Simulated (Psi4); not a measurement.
# CAM-B3LYP/aug-cc-pVTZ run of PN (phosphorus nitride)

What is the vertical ionisation energy of PN (phosphorus nitride) at CAM-B3LYP/aug-cc-pVTZ? 

The calculation is run with Psi4 1.11.

**The experiment to reproduce.**

NIST CCCBDB quotes, for the gas: dipole moment 2.75 D.

The runs below are set against these values where they give the same quantity.

### Step 1. Starting point

The species is PN (2 atoms), meant as a singlet with charge 0. As SMILES, `N#P`. The bond length is the measured one.

Bond lengths: N1–P2 1.491 Å.

### Step 2. Energy and gradient at CAM-B3LYP/aug-cc-pVTZ

Contents of calc.py:

```python
import psi4

psi4.set_memory(1600000000)
psi4.set_num_threads(1)
psi4.set_output_file('output.dat', False)

geom = psi4.geometry("""
0 1
N
P 1 1.490866
symmetry c1
""")

psi4.set_options({
    'basis': 'aug-cc-pVTZ',
    'reference': 'rks',
    'puream': True,
    'e_convergence': 1e-09,
    'd_convergence': 1e-08,
    'scf_type': 'pk',
    'dft_radial_points': 99,
    'dft_spherical_points': 590,
})

e_tot = psi4.gradient("cam-b3lyp", molecule=geom)
print('gradient / Eh bohr^-1')
print(e_tot.np.round(6))
```

Run with:

```console
$ python calc.py
```

output.dat:

```text
[...]
  Running in c1 symmetry.
[...]
  Nuclear repulsion =   37.269350243650337
[...]
  Multiplicity = 1
[...]
  Nalpha       = 11
  Nbeta        = 11
[...]
    Number of basis functions: 96
[...]
   @RKS iter   1:  -395.76490322811253   -3.20746e-01   8.70955e-03 DIIS/ADIIS
[...]
   @RKS iter  11:  -396.08077730424867   -5.05906e-12   3.13845e-09 DIIS
[...]
    Orbital Energies [Eh]
    ---------------------
    Doubly Occupied:
       1A    -77.211067     2A    -14.430826     3A     -6.678311
       4A     -4.840925     5A     -4.840925     6A     -4.835857
       7A     -0.936127     8A     -0.568238     9A     -0.399202
      10A     -0.399202    11A     -0.396532
[...]
  @RKS Final Energy:  -396.08077730424867
   => Energetics <=
    Nuclear Repulsion Energy =             37.2693502436503366
    One-Electron Energy =                -619.9120392193004818
    Two-Electron Energy =                 209.2951804919207746
    DFT Exchange-Correlation Energy =     -22.7332688205192817
    Empirical Dispersion Energy =           0.0000000000000000
    VV10 Nonlocal Energy =                  0.0000000000000000
    Total Energy =                       -396.0807773042486701
[...]
 Multipole Moments:
 ------------------------------------------------------------------------------------
     Multipole            Electronic (a.u.)      Nuclear  (a.u.)        Total (a.u.)
 ------------------------------------------------------------------------------------
 L = 1.  Multiply by 2.5417464519 to convert [e a0] to [Debye]
 Dipole X            :         -0.0000000            0.0000000           -0.0000000
 Dipole Y            :         -0.0000000            0.0000000           -0.0000000
 Dipole Z            :          1.6011032           -0.4240837            1.1770194
 Magnitude           :                                                    1.1770194
[...]
  -Total Gradient:
     Atom            X                  Y                   Z
    ------   -----------------  -----------------  -----------------
       1       -0.000000000000    -0.000000000000    -0.020881271132
       2       -0.000000000000     0.000000000000     0.020881287446
[...]
```

Standard output:

```text
gradient / Eh bohr^-1
[[-0.       -0.       -0.020881]
 [-0.        0.        0.020881]]
```

Run time: 31 s. Hardware: 1 thread of Intel Xeon Platinum 8488C (Sapphire Rapids), shared host; peak memory 0.96 GiB.

### Step 3. The doublet cation: the energy at UCAM-B3LYP/aug-cc-pVTZ

Contents of input.json:

```json
{
 "schema_name": "qcschema_input",
 "schema_version": 1,
 "molecule": {
  "schema_name": "qcschema_molecule",
  "schema_version": 2,
  "symbols": ["N", "P"],
  "geometry": [0.0, 0.0, 0.0, 0.0, 0.0, 2.81732843],
  "molecular_charge": 1,
  "molecular_multiplicity": 2,
  "fix_symmetry": "c1",
  "fix_com": true,
  "fix_orientation": true
 },
 "driver": "energy",
 "model": {
  "method": "cam-b3lyp",
  "basis": "aug-cc-pVTZ"
 },
 "keywords": {
  "reference": "uks",
  "puream": true,
  "e_convergence": 1e-09,
  "d_convergence": 1e-08,
  "scf_type": "pk",
  "dft_radial_points": 99,
  "dft_spherical_points": 590,
  "maxiter": 100,
  "scf_properties": ["MULLIKEN_CHARGES", "WIBERG_LOWDIN_INDICES", "LOWDIN_CHARGES"]
 }
}
```

Run with:

```console
$ psi4 --qcschema input.json -n 1 --memory 1600MB
```

stdout:

```text
[...]
  Running in c1 symmetry.
[...]
  Nuclear repulsion =   37.269350240433276
[...]
  Multiplicity = 2
[...]
  Nalpha       = 11
  Nbeta        = 10
[...]
    Number of basis functions: 96
[...]
   @UKS iter   1:  -395.35593367291324    8.82232e-02   7.52915e-03 ADIIS/DIIS
[...]
   @UKS iter  15:  -395.64290248983792   -1.87583e-12   1.64234e-09 DIIS
[...]
   @S^2 Observed:                7.957835556E-01
[...]
    Orbital Energies [Eh]
    ---------------------
    Alpha Occupied:
       1A    -77.587435     2A    -14.809748     3A     -7.042505
       4A     -5.206475     5A     -5.203151     6A     -5.203151
       7A     -1.293741     8A     -0.918890     9A     -0.772363
      10A     -0.734063    11A     -0.734063
    Alpha Virtual:
      12A     -0.346535    13A     -0.346535    14A     -0.181622
      15A     -0.131129    16A     -0.091069    17A     -0.091069
      18A     -0.072980    19A     -0.064278    20A     -0.064278
      21A     -0.026873    22A     -0.026873    23A     -0.024090
      24A      0.034710    25A      0.034710    26A      0.049896
[...]
  @UKS Final Energy:  -395.64290248983792
   => Energetics <=
    Nuclear Repulsion Energy =             37.2693502404332762
    One-Electron Energy =                -612.1970238074743520
    Two-Electron Energy =                 201.8218837714203744
    DFT Exchange-Correlation Energy =     -22.5371126942172388
    Empirical Dispersion Energy =           0.0000000000000000
    VV10 Nonlocal Energy =                  0.0000000000000000
    Total Energy =                       -395.6429024898379225
[...]
 Multipole Moments:
 ------------------------------------------------------------------------------------
     Multipole            Electronic (a.u.)      Nuclear  (a.u.)        Total (a.u.)
 ------------------------------------------------------------------------------------
 L = 1.  Multiply by 2.5417464519 to convert [e a0] to [Debye]
 Dipole X            :          0.0000000            0.0000000            0.0000000
 Dipole Y            :         -0.0000000            0.0000000           -0.0000000
 Dipole Z            :        -39.5365522           42.2599264            2.7233742
 Magnitude           :                                                    2.7233742
[...]
  Mulliken Charges: (a.u.)
   Center  Symbol    Alpha    Beta     Spin     Total
       1     N     4.07404  3.06639  1.00765 -0.14044
       2     P     6.92596  6.93361 -0.00765  1.14044
   Total alpha = 11.00000, Total beta = 10.00000, Total charge =  1.00000
  Lowdin Charges: (a.u.)
   Center  Symbol    Alpha    Beta     Spin     Total
       1     N     4.00479  3.11531  0.88948 -0.12010
       2     P     6.99521  6.88469  0.11052  1.12010
  Total alpha = 11.00000, Total beta = 10.00000, Total charge =  1.00000
[...]
```

The result, in JSON:

```text
{
 "driver": "energy",
 "model": {
  "method": "cam-b3lyp",
  "basis": "aug-cc-pVTZ"
 },
 "success": true,
 "return_result": -395.6429024898379,
 "properties": {
  "calcinfo_nbasis": 96,
  "calcinfo_nmo": 96,
  "calcinfo_nalpha": 11,
  "calcinfo_nbeta": 10,
  "calcinfo_natom": 2,
  "nuclear_repulsion_energy": 37.269350240433276,
  "return_energy": -395.6429024898379,
  "scf_one_electron_energy": -612.1970238074744,
  "scf_two_electron_energy": 201.82188377142037,
  "scf_xc_energy": -22.53711269421724,
  "scf_dipole_moment": [4.053859881383809e-15, -5.310310607248489e-16, 2.7233742258258147],
  "scf_total_energy": -395.6429024898379,
  "scf_iterations": 15
 }
}
```

Run time: 20 s. Hardware: 1 thread of Intel Xeon Platinum 8488C (Sapphire Rapids), shared host; peak memory 0.96 GiB.

### Step 4. Summary of results

At CAM-B3LYP/aug-cc-pVTZ:

```
                                          quantity          value
                          singlet PN: total energy  -396.08078 Eh
                         singlet PN: dipole moment         2.99 D
                           singlet PN: HOMO energy      -10.79 eV
                           singlet PN: LUMO energy       -1.32 eV
                         singlet PN: HOMO–LUMO gap        9.47 eV
              singlet PN: largest force on an atom     1.074 eV/Å
                      doublet cation: total energy  -395.64290 Eh
doublet cation: HOMO energy (highest over α and β)      -19.26 eV
 doublet cation: LUMO energy (lowest over α and β)      -13.05 eV
                              doublet cation: ⟨S²⟩          0.796
vertical ionisation energy (to the doublet cation)      11.915 eV
```

In words: Removing an electron at fixed nuclei costs 11.92 eV (1150 kJ/mol). The largest force (singlet PN) is 1.07 eV/Å: the shape isn't a stationary point for this species at this level. The negative HOMO energy of the first species, 10.79 eV, lies 1.12 eV below that difference. At CAM-B3LYP/aug-cc-pVTZ: Experiment gives 2.75 D for the dipole moment (NIST CCCBDB), so the computed value is 0.24 D (9 %) too high.
